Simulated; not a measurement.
For zinc-blende ZnS, PBEsol (plane waves, PAW) gives:

```
Quantity                  Result
------------------  ------------
lattice constant a       5.356 Å
bulk modulus B0         78.9 GPa
cohesive energy     3.30 eV/atom
```

What does r²SCANh (PAW) give for the same quantities?


- lattice constant a: 5.391 Å (goes up by 0.7 %)
- bulk modulus: 79.6 GPa (grows by 0.9 %)
- cohesive energy: 3.17 eV/atom (drops by 0.13 eV/atom)

For comparison: lattice constant a 5.41 Å (measured, room temperature, not corrected to a static lattice; as tabulated in Albrecht et al. (1997), arXiv:cond-mat/9706128); bulk modulus 77.1 GPa (measured, temperature not stated, not corrected to a static lattice, our sources range from 74.5 to 77.1; as tabulated in Toher et al. (2017), arXiv:1611.05714); cohesive energy 3.21 eV/atom (measured, zero-point energy (9/8 kB θD) added and atomic spin-orbit splittings removed, spin-orbit-averaged atoms; as tabulated in Albrecht et al. (1997), arXiv:cond-mat/9706128).

Changes are worked out from the printed values.

Unless a cell is named, each level is at its own relaxed cell (PBEsol 19.21, r²SCANh 19.58 Å³/atom).

The program's density-functional and Hartree–Fock values are scalar-relativistic unless marked +SOC, with PAW data made under PBE.
